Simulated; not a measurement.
# Al2H2 (triplet): correlated methods under varied settings at distance Al1–H3 = 1.575 Å

What do other methods and options give for Al2H2 (triplet) at this geometry, and how long do they take?

Program: an electronic-structure code, Gaussian basis. Level of theory: the settings change from run to run. These are calculated values, not measurements.

15 further runs of the same task are left out: 9 that didn't finish, 6 set aside as unsound or not needed.

## Step 1: The system

The geometry derives from a PBE0/def2-TZVP stationary point (not a proven minimum). One bond is set to the value named and the two fragments are kept rigid.

4 atoms, charge 0, spin multiplicity 3.

Atoms are counted from 1 here; the program's logs count them from 0.

Bond lengths: Al1–Al2 2.300 Å, Al1–H3 1.575 Å, Al2–H4 1.575 Å. Angles: Al2–Al1–H3 180.0°, Al1–Al2–H4 180.0°.

## Step 2: MRCISD+Q(relaxed)(8,6)/6-31G

Contents of in.yaml:

```yaml
crystal:
  periodic: [false, false, false]
  atoms:
    - {symbol: Al, position_ang: [0.000000, 0.000000, 1.150006]}
    - {symbol: Al, position_ang: [0.000000, 0.000000, -1.150006]}
    - {symbol: H, position_ang: [0.000000, 0.000000, 2.724549]}
    - {symbol: H, position_ang: [0.000000, 0.000000, -2.724549]}
basis:
  gaussian: {orbitals: 6-31G}
magnetization: {spin_polarized: false, initial_magnetization: 2}
correlation: {method: fic_mrcisd_q_relaxed, electrons: outside_noble_gas, active_space: {window: {electrons: 8, orbitals: 6}}}
accuracy: high
scf: {lower_state_search: light}
```

Command:

```console
$ dft run in.yaml --threads 1 --pin off --events-out ev --progress --plain --max-ram 2393MiB
```

The program printed (excerpt; [...] marks lines left out):

```text
Functional definition: HF
  name "HF"
  cite "Fock, Z. Phys. 61, 126 (1930) doi:10.1007/BF01340294"
  parent pbe
[...]
623 factors; integrals over basis functions are off by at most 3.4e-9 eV
[...]
mean field -13193.56054174 eV, -484.8544069923 hartree, gradient 3.0e-8 eV, S^2 2.000000; 2 other end points of the search recorded, 0 dependent functions left out
reference -13193.56054174 eV, -484.8544069923 hartree; 15, 13 occupied and 15, 17 virtual orbitals, 623 factors
state -13194.03545378 eV, -484.8718596879 hartree
contracted CI cycle   1: correlation 0.00000000 eV, 0.0000000000 hartree, residual 7.25e0 eV
contracted CI cycle   2: correlation -1.61952527 eV, -0.0595164561 hartree, residual 1.89e0 eV
contracted CI cycle   3: correlation -1.72551025 eV, -0.0634113320 hartree, residual 8.93e-1 eV
contracted CI cycle   4: correlation -1.74410801 eV, -0.0640947872 hartree, residual 3.62e-1 eV
contracted CI cycle   5: correlation -1.74741089 eV, -0.0642161656 hartree, residual 1.26e-1 eV
contracted CI cycle   6: correlation -1.74794063 eV, -0.0642356333 hartree, residual 5.99e-2 eV
contracted CI cycle   7: correlation -1.74806358 eV, -0.0642401517 hartree, residual 2.72e-2 eV
contracted CI cycle   8: correlation -1.74808333 eV, -0.0642408777 hartree, residual 1.20e-2 eV
contracted CI cycle   9: correlation -1.74808664 eV, -0.0642409992 hartree, residual 4.19e-3 eV
contracted CI cycle  10: correlation -1.74808715 eV, -0.0642410180 hartree, residual 1.50e-3 eV
contracted CI cycle  11: correlation -1.74808721 eV, -0.0642410202 hartree, residual 6.09e-4 eV
contracted CI cycle  12: correlation -1.74808722 eV, -0.0642410205 hartree, residual 2.34e-4 eV
contracted CI cycle  13: correlation -1.74808722 eV, -0.0642410206 hartree, residual 8.23e-5 eV
contracted CI cycle  14: correlation -1.74808722 eV, -0.0642410206 hartree, residual 3.42e-5 eV
contracted CI cycle  15: correlation -1.74808722 eV, -0.0642410206 hartree, residual 1.72e-5 eV
contracted CI cycle  16: correlation -1.74808722 eV, -0.0642410206 hartree, residual 7.46e-6 eV
contracted CI cycle  17: correlation -1.74808722 eV, -0.0642410206 hartree, residual 2.70e-6 eV
state -13194.03545378 eV, -484.8718596879 hartree; corrected -13195.91688605 eV, -484.9410010487 hartree
Total energy: -13195.91688605 eV, -484.9410010487 hartree
```

Wall time 1.3 s (1 thread of Arm Neoverse V2, shared host).

From the report: 44 determinants; active occupations 2.00, 2.00, 1.97, 1.00, 1.00, 0.03.

## Step 3: CASSCF(4,3)/6-31G

Edit in.yaml of step 2 so:

```diff
@@ -10,4 +10,4 @@
 magnetization: {spin_polarized: false, initial_magnetization: 2}
-correlation: {method: fic_mrcisd_q_relaxed, electrons: outside_noble_gas, active_space: {window: {electrons: 8, orbitals: 6}}}
-accuracy: high
+correlation: {active_space: {window: {electrons: 4, orbitals: 3}}}
 scf: {lower_state_search: light}
+output: {forces: true}
```

The command is unchanged.

The program printed (excerpt; [...] marks lines left out):

```text
Functional definition: HF
  name "HF"
  cite "Fock, Z. Phys. 61, 126 (1930) doi:10.1007/BF01340294"
  parent pbe
[...]
340 factors; integrals over basis functions are off by at most 1.3e-4 eV
[...]
mean field -13193.56040240 eV, -484.8544018718 hartree, gradient 2.7e-6 eV, S^2 2.000000; 2 other end points of the search recorded, 0 dependent functions left out
reference -13193.56040240 eV, -484.8544018718 hartree; 15, 13 occupied and 15, 17 virtual orbitals, 340 factors
state -13193.56040240 eV, -484.8544018718 hartree
[...]
Total energy: -13193.56040240 eV, -484.8544018718 hartree
Atom 0 at     0.000000     0.000000     1.150006 Å, force    -0.000000     0.000000     0.342761 eV/Å
Atom 1 at     0.000000     0.000000    -1.150006 Å, force     0.000000    -0.000000    -0.342761 eV/Å
Atom 2 at     0.000000     0.000000     2.724549 Å, force     0.000000    -0.000000     0.040034 eV/Å
Atom 3 at     0.000000     0.000000    -2.724549 Å, force    -0.000000     0.000000    -0.040034 eV/Å
Dipole moment:     0.000000    -0.000000     0.000000 e Å
```

Run time: 0.45 s. Hardware: 1 thread of Arm Neoverse V2, shared host.

From the report: 9 determinants; active occupations 2.00, 1.00, 1.00. With so small a space the active step adds no correlation: the energy is the mean field's.

## Step 4: MP2 on ROHF/6-31G

Edit in.yaml of step 3 so:

```diff
@@ -10,4 +10,3 @@
 magnetization: {spin_polarized: false, initial_magnetization: 2}
-correlation: {active_space: {window: {electrons: 4, orbitals: 3}}}
+correlation: {method: mp2, electrons: all}
 scf: {lower_state_search: light}
-output: {forces: true}
```

Launched as before.

The program printed:

```text
Functional definition: HF
  name "HF"
  cite "Fock, Z. Phys. 61, 126 (1930) doi:10.1007/BF01340294"
  parent pbe
  exchange = exact_x
  correlation = 0
340 factors; integrals over basis functions are off by at most 1.3e-4 eV
mean field evaluation 1: about -13192.9129 eV, gradient 8.2e0 eV
mean field evaluation 2: about -13192.9259 eV, gradient 8.3e0 eV
mean field evaluation 4: about -13193.5586 eV, gradient 3.8e-1 eV
mean field evaluation 8: about -13193.5604 eV, gradient 2.0e-4 eV
mean field evaluation 16: about -13193.5495 eV, gradient 3.1e-1 eV
mean field -13193.56040240 eV, -484.8544018718 hartree, gradient 2.7e-6 eV, S^2 2.000000; 2 other end points of the search recorded, 0 dependent functions left out
mean field evaluation 32: about -13192.6728 eV, gradient 3.3e0 eV
reference -13193.56040240 eV, -484.8544018718 hartree; 15, 13 occupied and 15, 17 virtual orbitals, 340 factors
second order -1.75278389 eV of doubles, -0.03840867 eV of singles
Total energy: -13195.35159496 eV, -484.9202269844 hartree
```

Run time: 0.24 s. Hardware: 1 thread of Arm Neoverse V2, shared host.

## Step 5: CCSD(T)/6-31G

Edit in.yaml of step 4 so:

```diff
@@ -9,4 +9,4 @@
   gaussian: {orbitals: 6-31G}
-magnetization: {spin_polarized: false, initial_magnetization: 2}
-correlation: {method: mp2, electrons: all}
-scf: {lower_state_search: light}
+magnetization: {spin_polarized: true, initial_magnetization: 2}
+hamiltonian: {xc: {name: r2SCAN}}
+correlation: {method: ccsd_t, electrons: valence}
```

The command is unchanged.

The program printed (excerpt; [...] marks lines left out):

```text
Functional definition: r2SCAN
  name "r2SCAN"
  cite "Furness, Kaplan, Ning, Perdew & Sun, J. Phys. Chem. Lett. 11, 8208 (2020) doi:10.1021/acs.jpclett.0c02405"
  cite "Furness, Kaplan, Ning, Perdew & Sun, J. Phys. Chem. Lett. 11, 9248 (2020) doi:10.1021/acs.jpclett.0c03077"
  parent r2scan
[...]
340 factors; integrals over basis functions are off by at most 1.3e-4 eV
[...]
mean field -13220.90400679 eV, -485.8592607990 hartree, gradient 9.5e-6 eV, S^2 2.018667; 0 other end points of the search recorded, 0 dependent functions left out
10 core orbitals not correlated: weight in the atoms' cores, before any rotation towards them, 1.000 or more for the frozen orbitals, at most 0.000 for the correlated occupied ones
reference -13193.42185866 eV, -484.8493104830 hartree; 5, 3 occupied and 15, 17 virtual orbitals, 340 factors
second order -1.65274436 eV of doubles, -0.12019809 eV of singles
cycle   1  -2.15371959 eV  change   -3.8e-1 eV  update   6.2e-2
[...]
cycle  10  -2.35489113 eV  change    1.4e-6 eV  update   4.3e-6
perturbative correction -0.05360403 eV, -0.0019699118 hartree
Total energy: -13195.83035381 eV, -484.9378210475 hartree
```

Wall time 2.2 s (1 thread of Arm Neoverse V2, shared host).

From the report: ⟨S²⟩ of the determinant 2.019 (pure triplet: 2.00); correlation -2.4085 eV; T1 0.018; largest double amplitude 0.10. The orbitals are Kohn-Sham ones, so correlation energy and T1 don't compare with those on Hartree-Fock orbitals.

## Step 6: CISDT/6-31G

Edit in.yaml of step 5 so:

```diff
@@ -9,4 +9,4 @@
   gaussian: {orbitals: 6-31G}
-magnetization: {spin_polarized: true, initial_magnetization: 2}
-hamiltonian: {xc: {name: r2SCAN}}
-correlation: {method: ccsd_t, electrons: valence}
+magnetization: {spin_polarized: false, initial_magnetization: 2}
+correlation: {active_space: {ras: {orbitals: [3, 2, 15], electrons: 8, max_holes: 3, max_particles: 3}, fixed_orbitals: true}}
+output: {forces: true}
```

Same command.

The program printed (excerpt; [...] marks lines left out):

```text
Functional definition: HF
  name "HF"
  cite "Fock, Z. Phys. 61, 126 (1930) doi:10.1007/BF01340294"
  parent pbe
[...]
340 factors; integrals over basis functions are off by at most 1.3e-4 eV
[...]
mean field -13193.56040240 eV, -484.8544018718 hartree, gradient 2.7e-6 eV, S^2 2.000000; 2 other end points of the search recorded, 0 dependent functions left out
reference -13193.56040240 eV, -484.8544018718 hartree; 15, 13 occupied and 15, 17 virtual orbitals, 340 factors
state -13195.80688733 eV, -484.9369586703 hartree
[...]
Total energy: -13195.80688733 eV, -484.9369586703 hartree
Atom 0 at     0.000000     0.000000     1.150006 Å, force     0.000000     0.000000     0.493717 eV/Å
Atom 1 at     0.000000     0.000000    -1.150006 Å, force    -0.000000    -0.000000    -0.493717 eV/Å
Atom 2 at     0.000000     0.000000     2.724549 Å, force    -0.000000     0.000000     0.444330 eV/Å
Atom 3 at     0.000000     0.000000    -2.724549 Å, force     0.000000     0.000000    -0.444330 eV/Å
Dipole moment:     0.000000     0.000000    -0.000000 e Å
```

Run time: 2.6 s. Hardware: 1 thread of Arm Neoverse V2, shared host.

From the report: 36,276 determinants.

## Step 7: CCSD(T)/aug-cc-pVDZ

Edit in.yaml of step 6 so:

```diff
@@ -8,5 +8,6 @@
 basis:
-  gaussian: {orbitals: 6-31G}
+  gaussian: {orbitals: aug-cc-pVDZ}
 magnetization: {spin_polarized: false, initial_magnetization: 2}
-correlation: {active_space: {ras: {orbitals: [3, 2, 15], electrons: 8, max_holes: 3, max_particles: 3}, fixed_orbitals: true}}
+hamiltonian: {xc: {name: PBE}}
+correlation: {method: ccsd_t, electrons: outside_noble_gas}
 output: {forces: true}
```

Same command.

The program printed (excerpt; [...] marks lines left out):

```text
Functional definition: PBE
  name "PBE"
  cite "Perdew, Burke & Ernzerhof, Phys. Rev. Lett. 77, 3865 (1996) doi:10.1103/PhysRevLett.77.3865"
  parent pbe
[...]
712 factors; integrals over basis functions are off by at most 9.1e-4 eV
[...]
mean field -13216.17666407 eV, -485.6855341583 hartree, gradient 2.4e-7 eV, S^2 2.000000; 0 other end points of the search recorded, 0 dependent functions left out
10 core orbitals not correlated: weight in the atoms' cores, before any rotation towards them, 1.000 or more for the frozen orbitals, at most 0.000 for the correlated occupied ones
reference -13194.84872203 eV, -484.9017467447 hartree; 5, 3 occupied and 57, 59 virtual orbitals, 712 factors
second order -3.15304067 eV of doubles, -0.26743961 eV of singles
cycle   1  -3.93936975 eV  change   -5.2e-1 eV  update   6.3e-2
[...]
cycle  12  -4.13841771 eV  change   -2.5e-7 eV  update   7.1e-7
perturbative correction -0.14822282 eV, -0.0054470882 hartree
[...]
Total energy: -13199.13536256 eV, -485.0592778788 hartree
Atom 0 at     0.000000     0.000000     1.150006 Å, force    -0.000000     0.000000     0.378932 eV/Å
Atom 1 at     0.000000     0.000000    -1.150006 Å, force    -0.000000    -0.000000    -0.378932 eV/Å
Atom 2 at     0.000000     0.000000     2.724549 Å, force     0.000000    -0.000000     0.114138 eV/Å
Atom 3 at     0.000000     0.000000    -2.724549 Å, force     0.000000     0.000000    -0.114138 eV/Å
Dipole moment:    -0.000000     0.000000     0.000000 e Å
```

It took 11 s on 1 thread of Arm Neoverse V2, shared host; peak memory 0.37 GiB.

From the report: correlation -4.2866 eV; T1 0.031; largest double amplitude 0.04. The orbitals are Kohn-Sham ones, so correlation energy and T1 don't compare with those on Hartree-Fock orbitals.

## Step 8: All runs side by side

Where basis and cores are those of an earlier FCI/6-31G run (-13195.9200 eV), and the state is the same kind, the miss against it is given.

| level | correlated | functions | energy (eV) | from FCI (meV) | time |
| --- | --- | --- | --- | --- | --- |
| MRCISD+Q(relaxed)(8,6)/6-31G | outside noble gas | 30 | -13195.9169 | 3.2 | 1.3 s |
| CASSCF(4,3)/6-31G |  | 30 | -13193.5604 | 2359.6 | 0.45 s |
| MP2 on ROHF/6-31G | all | 30 | -13195.3516 |  | 0.24 s |
| CCSD(T)/6-31G (on r2SCAN orbitals) | valence | 30 | -13195.8304 | 89.7 | 2.2 s |
| CISDT/6-31G | outside noble gas | 30 | -13195.8069 | 113.2 | 2.6 s |
| CCSD(T)/aug-cc-pVDZ (on PBE orbitals) | outside noble gas | 72 | -13199.1354 |  | 11 s |

## Step 9: What came out

| quantity | value |
| --- | --- |
| runs | 6 |
| quickest | MP2 on ROHF/6-31G, 0.24 s |
| slowest | CCSD(T)/aug-cc-pVDZ (on PBE orbitals), 11 s |

What this shows: Total energies in different bases, with other cores or another treatment of relativity can't be set against each other. CCSD(T)/aug-cc-pVDZ (on PBE orbitals) took 44 times as long as MP2 on ROHF/6-31G; the jobs differ in more than the method. Among the correlated runs with a miss given, it spans +3 to +113 meV. Hartree-Fock, CASSCF and CASCI lack dynamic correlation by design. Cores frozen from Kohn-Sham orbitals shift the total energy.
